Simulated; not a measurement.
**BNH (doublet): inputs that go wrong at distance B1–N2 = 1.098 Å**

2 inputs are run for BNH (doublet) as typed; the log has to tell whether the result can be used and what must change.

The runs use an electronic-structure code, Gaussian basis; the settings change from run to run.

24 further runs of the same task are left out: 5 for a known fault of the program, 16 that didn't finish, 3 set aside as unsound or not needed.

### Step 1. The system

The geometry derives from a PBE0/def2-TZVP stationary point (not a proven minimum). One bond is set to the value named and the two fragments are kept rigid.

3 atoms, charge 0, spin multiplicity 2.

Atoms are counted from 1 here; the program's logs count them from 0.

Bond lengths: B1–N2 1.098 Å, N2–H3 0.993 Å. Angles: B1–N2–H3 180.0°.

### Step 2. Attempt 1

Input file in.yaml:

```yaml
crystal:
  periodic: [false, false, false]
  atoms:
    - {symbol: B, position_ang: [0.000000, 0.000000, 1.062880]}
    - {symbol: N, position_ang: [0.000000, 0.000000, -0.035120]}
    - {symbol: H, position_ang: [0.000000, 0.000000, -1.027759]}
basis:
  gaussian: {orbitals: 6-31G}
magnetization: {spin_polarized: false, initial_magnetization: 1}
correlation: {method: fic_mrcisd_q_relaxed, electrons: all, active_space: {window: {electrons: 1, orbitals: 2}, states: [{multiplicity: 2, weights: [1, 1, 1]}]}}
accuracy: high
```

On the command line:

```console
dft run in.yaml --threads 1 --pin off --events-out ev --progress --plain --max-ram 2393MiB
```

The log of the run:

```text
Functional definition: HF
  name "HF"
  cite "Fock, Z. Phys. 61, 126 (1930) doi:10.1007/BF01340294"
  parent pbe
  exchange = exact_x
  correlation = 0
464 factors; integrals over basis functions are off by at most 3.5e-9 eV
mean field evaluation 1: about -2162.3086 eV, gradient 3.4e1 eV
mean field evaluation 2: about -2162.3138 eV, gradient 3.4e1 eV
mean field evaluation 4: about -2165.3751 eV, gradient 2.0e0 eV
mean field evaluation 8: about -2165.3975 eV, gradient 2.2e-5 eV
mean field -2165.39745596 eV, -79.5768887473 hartree, gradient 1.9e-8 eV, S^2 0.750000; 0 other end points of the search recorded, 0 dependent functions left out
reference -2165.39745596 eV, -79.5768887473 hartree; 7, 6 occupied and 13, 14 virtual orbitals, 464 factors
Error: 3 states are sought, and the space of determinants holds 2 states of this symmetry and spin
```

Run time: 0.12 s. Hardware: 1 thread of Arm Neoverse V2, shared host.

**Diagnosis.** The run stopped with an error. It says: «3 states are sought, and the space of determinants holds 2 states of this symmetry and spin». Cure: ask for fewer states or enlarge the space.

### Step 3. Attempt 2

Input file in.yaml:

```yaml
crystal:
  periodic: [false, false, false]
  atoms:
    - {symbol: B, position_ang: [0.000000, 0.000000, 1.062880]}
    - {symbol: N, position_ang: [0.000000, 0.000000, -0.035120]}
    - {symbol: H, position_ang: [0.000000, 0.000000, -1.027759]}
basis:
  gaussian: {orbitals: 6-31G, fitting: {mean_field: def2-universal-jkfit}}
magnetization: {spin_polarized: false, initial_magnetization: 1}
hamiltonian: {xc: {name: r2SCAN}}
correlation: {method: sc_nevpt2, electrons: all}
accuracy: high
output: {forces: true}
```

Launched as before.

The log of the run:

```text
Error: this correlation method needs an active space: name one as the reference
```

Run time: 0.03 s. Hardware: 1 thread of Arm Neoverse V2, shared host.

**Diagnosis.** The run was refused. This method needs an active space and has none. Fix: add an active_space block.

### Step 4. How the runs ended

| attempt | level | ended | cause | time |
| --- | --- | --- | --- | --- |
| 1 | MRCISD+Q(relaxed)(1,2)/6-31G | stopped by an error | 3 states are sought, and the space of determinants holds 2 states of this symmetry and spin | 0.12 s |
| 2 | 'sc_nevpt2'/6-31G | refused | this method needs an active space and has none | 0.03 s |

1 stopped by an error, 1 refused.
